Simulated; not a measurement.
# PN (singlet): B2PLYP, PBE-QIDH, RKS PBE0 over a scan of the distance N1–P2, 6-31G

Aim: run PN (singlet) with these functionals over a scan of the distance N1–P2, and hold them against the top wave-function level at the same points.

The runs use an electronic-structure code, Gaussian basis; 6-31G, all electrons in the functionals, frozen cores in the correlation of double hybrids and RPA.

To be run: B2PLYP, PBE-QIDH, RKS PBE0, at 1.199 Å; 1.309 Å; 1.479 Å; 1.596 Å; 1.812 Å; 1.998 Å; 2.337 Å; 2.677 Å; 3.303 Å; 3.925 Å; 5.074 Å (not every functional at every point).

29 further runs of the same task are left out: 5 for a known fault of the program, 20 that didn't finish, 4 set aside as unsound or not needed.

## Step 1: What is computed

The geometry derives from a PBE0/def2-TZVP stationary point (not a proven minimum). One bond is set to the value named and the two fragments are kept rigid.

2 atoms, charge 0, spin multiplicity 1.

Atoms are counted from 1 here; the program's logs count them from 0.

Bond lengths: N1–P2 1.479 Å.

No dispersion term is added.

The geometry shown and the zero of energy belong to the point 1.479 Å. The yardstick, FCI, and other wave-function levels (R restricted, U unrestricted, valence and pair active spaces) come from earlier runs.

## Step 2: B2PLYP, 1.199 Å

in.yaml reads:

```yaml
crystal:
  periodic: [false, false, false]
  atoms:
    - {symbol: N, position_ang: [0.000000, 0.000000, 0.000000]}
    - {symbol: P, position_ang: [0.000000, 0.000000, 1.199000]}
basis:
  gaussian: {orbitals: 6-31G}
hamiltonian: {xc: {name: B2PLYP}}
correlation: {electrons: outside_noble_gas}
```

Started as:

```
$ dft run in.yaml --threads 1 --pin off --events-out ev --progress --plain --max-ram 2393MiB
```

The log of the run, shortened:

```text
Functional definition: B2PLYP
  name "B2PLYP"
  cite "Grimme, J. Chem. Phys. 124, 034108 (2006) doi:10.1063/1.2148954"
  cite "Becke, Phys. Rev. A 38, 3098 (1988) doi:10.1103/PhysRevA.38.3098"
  cite "Lee, Yang & Parr, Phys. Rev. B 37, 785 (1988) doi:10.1103/PhysRevB.37.785"
[...]
275 factors; integrals over basis functions are off by at most 7.5e-5 eV
[...]
mean field -10761.25602485 eV, -395.4688646718 hartree, gradient 6.9e-6 eV, S^2 0.000000; 0 other end points of the search recorded, 0 dependent functions left out
6 core orbitals not correlated: weight in the atoms' cores, before any rotation towards them, 1.000 or more for the frozen orbitals, at most 0.000 for the correlated occupied ones
reference -10761.25612759 eV, -395.4688684474 hartree; 5, 5 occupied and 11, 11 virtual orbitals, 275 factors
second order -5.96590452 eV of doubles, -0.00000000 eV of singles
Total energy: -10762.86692181 eV, -395.5280640432 hartree
```

It took 0.42 s on 1 thread of Arm Neoverse V1, shared host.

## Step 3: B2PLYP, 1.309 Å

Changes to in.yaml since step 2:

```diff
@@ -4,3 +4,3 @@
     - {symbol: N, position_ang: [0.000000, 0.000000, 0.000000]}
-    - {symbol: P, position_ang: [0.000000, 0.000000, 1.199000]}
+    - {symbol: P, position_ang: [0.000000, 0.000000, 1.309000]}
 basis:
```

Same command.

The log of the run, shortened:

```text
Functional definition: B2PLYP
  name "B2PLYP"
  cite "Grimme, J. Chem. Phys. 124, 034108 (2006) doi:10.1063/1.2148954"
  cite "Becke, Phys. Rev. A 38, 3098 (1988) doi:10.1103/PhysRevA.38.3098"
  cite "Lee, Yang & Parr, Phys. Rev. B 37, 785 (1988) doi:10.1103/PhysRevB.37.785"
[...]
273 factors; integrals over basis functions are off by at most 8.2e-5 eV
[...]
mean field -10765.41426083 eV, -395.6216770255 hartree, gradient 4.1e-6 eV, S^2 0.000000; 0 other end points of the search recorded, 0 dependent functions left out
6 core orbitals not correlated: weight in the atoms' cores, before any rotation towards them, 1.000 or more for the frozen orbitals, at most 0.000 for the correlated occupied ones
reference -10765.41436542 eV, -395.6216808694 hartree; 5, 5 occupied and 11, 11 virtual orbitals, 273 factors
second order -6.61434507 eV of doubles, -0.00000000 eV of singles
Total energy: -10767.20023859 eV, -395.6873104978 hartree
```

It took 0.42 s on 1 thread of Arm Neoverse V1, shared host.

## Step 4: B2PLYP, 1.479 Å

in.yaml reads:

```yaml
crystal:
  periodic: [false, false, false]
  atoms:
    - {symbol: N, position_ang: [0.000000, 0.000000, 0.000000]}
    - {symbol: P, position_ang: [0.000000, 0.000000, 1.479400]}
basis:
  gaussian: {orbitals: 6-31G}
magnetization: {spin_polarized: true, initial_magnetization: 0}
hamiltonian: {xc: {name: B2PLYP}}
correlation: {electrons: outside_noble_gas}
```

Same command.

The log of the run, shortened:

```text
Functional definition: B2PLYP
  name "B2PLYP"
  cite "Grimme, J. Chem. Phys. 124, 034108 (2006) doi:10.1063/1.2148954"
  cite "Becke, Phys. Rev. A 38, 3098 (1988) doi:10.1103/PhysRevA.38.3098"
  cite "Lee, Yang & Parr, Phys. Rev. B 37, 785 (1988) doi:10.1103/PhysRevB.37.785"
[...]
272 factors; integrals over basis functions are off by at most 1.1e-4 eV
[...]
mean field -10767.61411344 eV, -395.7025201178 hartree, gradient 5.6e-6 eV, S^2 0.000000; 2 other end points of the search recorded, 0 dependent functions left out
6 core orbitals not correlated: weight in the atoms' cores, before any rotation towards them, 1.000 or more for the frozen orbitals, at most 0.000 for the correlated occupied ones
reference -10767.61421434 eV, -395.7025238260 hartree; 5, 5 occupied and 11, 11 virtual orbitals, 272 factors
second order -7.96696105 eV of doubles, -0.00000000 eV of singles
Total energy: -10769.76529383 eV, -395.7815745390 hartree
```

It took 1.1 s on 1 thread of Arm Neoverse V1, shared host.

From the report: ⟨S²⟩ of the determinant 0.000 (pure singlet: 0.00).

## Step 5: B2PLYP, 1.596 Å

Changes to in.yaml since step 4:

```diff
@@ -4,3 +4,3 @@
     - {symbol: N, position_ang: [0.000000, 0.000000, 0.000000]}
-    - {symbol: P, position_ang: [0.000000, 0.000000, 1.479400]}
+    - {symbol: P, position_ang: [0.000000, 0.000000, 1.596000]}
 basis:
```

The command is unchanged.

The log of the run, shortened:

```text
Functional definition: B2PLYP
  name "B2PLYP"
  cite "Grimme, J. Chem. Phys. 124, 034108 (2006) doi:10.1063/1.2148954"
  cite "Becke, Phys. Rev. A 38, 3098 (1988) doi:10.1103/PhysRevA.38.3098"
  cite "Lee, Yang & Parr, Phys. Rev. B 37, 785 (1988) doi:10.1103/PhysRevB.37.785"
[...]
272 factors; integrals over basis functions are off by at most 1.3e-4 eV
[...]
mean field -10767.65125706 eV, -395.7038851208 hartree, gradient 7.0e-6 eV, S^2 0.403679; 3 other end points of the search recorded, 0 dependent functions left out
6 core orbitals not correlated: weight in the atoms' cores, before any rotation towards them, 1.000 or more for the frozen orbitals, at most 0.000 for the correlated occupied ones
reference -10767.65135567 eV, -395.7038887446 hartree; 5, 5 occupied and 11, 11 virtual orbitals, 272 factors
second order -7.03990514 eV of doubles, -0.00000000 eV of singles
Total energy: -10769.55213006 eV, -395.7737409150 hartree
```

Run time: 1.4 s. Hardware: 1 thread of Arm Neoverse V1, shared host.

From the report: ⟨S²⟩ of the determinant 0.404 (pure singlet: 0.00).

From 1.479 Å: +4.9 kcal/mol.

## Step 6: B2PLYP, 1.812 Å

Changes to in.yaml since step 5:

```diff
@@ -4,3 +4,3 @@
     - {symbol: N, position_ang: [0.000000, 0.000000, 0.000000]}
-    - {symbol: P, position_ang: [0.000000, 0.000000, 1.596000]}
+    - {symbol: P, position_ang: [0.000000, 0.000000, 1.812000]}
 basis:
```

Launched as before.

The log of the run, shortened:

```text
Functional definition: B2PLYP
  name "B2PLYP"
  cite "Grimme, J. Chem. Phys. 124, 034108 (2006) doi:10.1063/1.2148954"
  cite "Becke, Phys. Rev. A 38, 3098 (1988) doi:10.1103/PhysRevA.38.3098"
  cite "Lee, Yang & Parr, Phys. Rev. B 37, 785 (1988) doi:10.1103/PhysRevB.37.785"
[...]
272 factors; integrals over basis functions are off by at most 1.5e-4 eV
[...]
mean field -10767.04570374 eV, -395.6816314469 hartree, gradient 2.8e-6 eV, S^2 1.250435; 4 other end points of the search recorded, 0 dependent functions left out
6 core orbitals not correlated: weight in the atoms' cores, before any rotation towards them, 1.000 or more for the frozen orbitals, at most 0.000 for the correlated occupied ones
reference -10767.04580326 eV, -395.6816351042 hartree; 5, 5 occupied and 11, 11 virtual orbitals, 272 factors
second order -4.67195973 eV of doubles, -0.00000000 eV of singles
Total energy: -10768.30723239 eV, -395.7279917696 hartree
```

It took 2.3 s on 1 thread of Arm Neoverse V1, shared host.

From the report: ⟨S²⟩ of the determinant 1.250 (pure singlet: 0.00). The determinant is far from a pure spin state, so its energy mixes those of several spin states (harmless only where they are near-degenerate, as at dissociation).

From 1.479 Å: +33.6 kcal/mol.

## Step 7: B2PLYP, 1.998 Å

Changes to in.yaml since step 6:

```diff
@@ -4,3 +4,3 @@
     - {symbol: N, position_ang: [0.000000, 0.000000, 0.000000]}
-    - {symbol: P, position_ang: [0.000000, 0.000000, 1.812000]}
+    - {symbol: P, position_ang: [0.000000, 0.000000, 1.998000]}
 basis:
```

Launched as before.

The log of the run, shortened:

```text
Functional definition: B2PLYP
  name "B2PLYP"
  cite "Grimme, J. Chem. Phys. 124, 034108 (2006) doi:10.1063/1.2148954"
  cite "Becke, Phys. Rev. A 38, 3098 (1988) doi:10.1103/PhysRevA.38.3098"
  cite "Lee, Yang & Parr, Phys. Rev. B 37, 785 (1988) doi:10.1103/PhysRevB.37.785"
[...]
272 factors; integrals over basis functions are off by at most 1.6e-4 eV
[...]
mean field -10766.40603643 eV, -395.6581241066 hartree, gradient 2.5e-6 eV, S^2 1.694604; 7 other end points of the search recorded, 0 dependent functions left out
6 core orbitals not correlated: weight in the atoms' cores, before any rotation towards them, 1.000 or more for the frozen orbitals, at most 0.000 for the correlated occupied ones
reference -10766.40613337 eV, -395.6581276690 hartree; 5, 5 occupied and 11, 11 virtual orbitals, 272 factors
second order -3.70425227 eV of doubles, -0.00000000 eV of singles
Total energy: -10767.40628148 eV, -395.6948824343 hartree
```

Run time: 2.9 s. Hardware: 1 thread of Arm Neoverse V1, shared host.

From the report: ⟨S²⟩ of the determinant 1.695 (pure singlet: 0.00). The determinant is far from a pure spin state, so its energy mixes those of several spin states (harmless only where they are near-degenerate, as at dissociation).

From 1.479 Å: +54.4 kcal/mol.

## Step 8: B2PLYP, 2.337 Å

Changes to in.yaml since step 7:

```diff
@@ -4,3 +4,3 @@
     - {symbol: N, position_ang: [0.000000, 0.000000, 0.000000]}
-    - {symbol: P, position_ang: [0.000000, 0.000000, 1.998000]}
+    - {symbol: P, position_ang: [0.000000, 0.000000, 2.337000]}
 basis:
```

Same command.

The log of the run, shortened:

```text
Functional definition: B2PLYP
  name "B2PLYP"
  cite "Grimme, J. Chem. Phys. 124, 034108 (2006) doi:10.1063/1.2148954"
  cite "Becke, Phys. Rev. A 38, 3098 (1988) doi:10.1103/PhysRevA.38.3098"
  cite "Lee, Yang & Parr, Phys. Rev. B 37, 785 (1988) doi:10.1103/PhysRevB.37.785"
[...]
272 factors; integrals over basis functions are off by at most 1.6e-4 eV
[...]
mean field -10765.63816438 eV, -395.6299053294 hartree, gradient 8.1e-6 eV, S^2 2.382330; 3 other end points of the search recorded, 0 dependent functions left out
6 core orbitals not correlated: weight in the atoms' cores, before any rotation towards them, 1.000 or more for the frozen orbitals, at most 0.000 for the correlated occupied ones
reference -10765.63826472 eV, -395.6299090169 hartree; 5, 5 occupied and 11, 11 virtual orbitals, 272 factors
second order -2.25775535 eV of doubles, -0.00000000 eV of singles
Total energy: -10766.24785867 eV, -395.6523111811 hartree
```

Run time: 2.9 s. Hardware: 1 thread of Arm Neoverse V1, shared host.

From the report: ⟨S²⟩ of the determinant 2.382 (pure singlet: 0.00). The determinant is far from a pure spin state, so its energy mixes those of several spin states (harmless only where they are near-degenerate, as at dissociation).

From 1.479 Å: +81.1 kcal/mol.

## Step 9: B2PLYP, 2.677 Å

Changes to in.yaml since step 8:

```diff
@@ -4,3 +4,3 @@
     - {symbol: N, position_ang: [0.000000, 0.000000, 0.000000]}
-    - {symbol: P, position_ang: [0.000000, 0.000000, 2.337000]}
+    - {symbol: P, position_ang: [0.000000, 0.000000, 2.677000]}
 basis:
```

The command is unchanged.

The log of the run, shortened:

```text
Functional definition: B2PLYP
  name "B2PLYP"
  cite "Grimme, J. Chem. Phys. 124, 034108 (2006) doi:10.1063/1.2148954"
  cite "Becke, Phys. Rev. A 38, 3098 (1988) doi:10.1103/PhysRevA.38.3098"
  cite "Lee, Yang & Parr, Phys. Rev. B 37, 785 (1988) doi:10.1103/PhysRevB.37.785"
[...]
272 factors; integrals over basis functions are off by at most 1.7e-4 eV
[...]
mean field -10765.37120462 eV, -395.6200947392 hartree, gradient 2.2e-6 eV, S^2 2.755812; 2 other end points of the search recorded, 0 dependent functions left out
6 core orbitals not correlated: weight in the atoms' cores, before any rotation towards them, 1.000 or more for the frozen orbitals, at most 0.000 for the correlated occupied ones
reference -10765.37130621 eV, -395.6200984726 hartree; 5, 5 occupied and 11, 11 virtual orbitals, 272 factors
second order -1.59075329 eV of doubles, -0.00000000 eV of singles
Total energy: -10765.80080960 eV, -395.6358824310 hartree
```

Wall time 2.3 s (1 thread of Arm Neoverse V1, shared host).

From the report: ⟨S²⟩ of the determinant 2.756 (pure singlet: 0.00). The determinant is far from a pure spin state, so its energy mixes those of several spin states (harmless only where they are near-degenerate, as at dissociation).

From 1.479 Å: +91.4 kcal/mol.

## Step 10: B2PLYP, 3.303 Å

Changes to in.yaml since step 9:

```diff
@@ -4,3 +4,3 @@
     - {symbol: N, position_ang: [0.000000, 0.000000, 0.000000]}
-    - {symbol: P, position_ang: [0.000000, 0.000000, 2.677000]}
+    - {symbol: P, position_ang: [0.000000, 0.000000, 3.303000]}
 basis:
```

Same command.

The log of the run, shortened:

```text
Functional definition: B2PLYP
  name "B2PLYP"
  cite "Grimme, J. Chem. Phys. 124, 034108 (2006) doi:10.1063/1.2148954"
  cite "Becke, Phys. Rev. A 38, 3098 (1988) doi:10.1103/PhysRevA.38.3098"
  cite "Lee, Yang & Parr, Phys. Rev. B 37, 785 (1988) doi:10.1103/PhysRevB.37.785"
[...]
272 factors; integrals over basis functions are off by at most 2.0e-4 eV
[...]
mean field -10765.23274301 eV, -395.6150063689 hartree, gradient 4.2e-6 eV, S^2 2.958846; 2 other end points of the search recorded, 0 dependent functions left out
6 core orbitals not correlated: weight in the atoms' cores, before any rotation towards them, 1.000 or more for the frozen orbitals, at most 0.000 for the correlated occupied ones
reference -10765.23285698 eV, -395.6150105569 hartree; 5, 5 occupied and 11, 11 virtual orbitals, 272 factors
second order -1.30636569 eV of doubles, -0.00000000 eV of singles
Total energy: -10765.58557571 eV, -395.6279727314 hartree
```

Run time: 4.3 s. Hardware: 1 thread of Arm Neoverse V1, shared host.

From the report: ⟨S²⟩ of the determinant 2.959 (pure singlet: 0.00). The determinant is far from a pure spin state, so its energy mixes those of several spin states (harmless only where they are near-degenerate, as at dissociation).

From 1.479 Å: +96.4 kcal/mol.

## Step 11: B2PLYP, 3.925 Å

Changes to in.yaml since step 10:

```diff
@@ -4,3 +4,3 @@
     - {symbol: N, position_ang: [0.000000, 0.000000, 0.000000]}
-    - {symbol: P, position_ang: [0.000000, 0.000000, 3.303000]}
+    - {symbol: P, position_ang: [0.000000, 0.000000, 3.925000]}
 basis:
```

Launched as before.

The log of the run, shortened:

```text
Functional definition: B2PLYP
  name "B2PLYP"
  cite "Grimme, J. Chem. Phys. 124, 034108 (2006) doi:10.1063/1.2148954"
  cite "Becke, Phys. Rev. A 38, 3098 (1988) doi:10.1103/PhysRevA.38.3098"
  cite "Lee, Yang & Parr, Phys. Rev. B 37, 785 (1988) doi:10.1103/PhysRevB.37.785"
[...]
272 factors; integrals over basis functions are off by at most 3.1e-4 eV
[...]
mean field -10765.19517564 eV, -395.6136257933 hartree, gradient 1.0e-6 eV, S^2 2.995510; 2 other end points of the search recorded, 0 dependent functions left out
6 core orbitals not correlated: weight in the atoms' cores, before any rotation towards them, 1.000 or more for the frozen orbitals, at most 0.000 for the correlated occupied ones
reference -10765.19529426 eV, -395.6136301525 hartree; 5, 5 occupied and 11, 11 virtual orbitals, 272 factors
second order -1.26146133 eV of doubles, -0.00000000 eV of singles
Total energy: -10765.53588882 eV, -395.6261467717 hartree
```

It took 3.4 s on 1 thread of Arm Neoverse V1, shared host.

From the report: ⟨S²⟩ of the determinant 2.996 (pure singlet: 0.00). The determinant is far from a pure spin state, so its energy mixes those of several spin states (harmless only where they are near-degenerate, as at dissociation).

From 1.479 Å: +97.5 kcal/mol.

(Continued in part 2 of 3.)
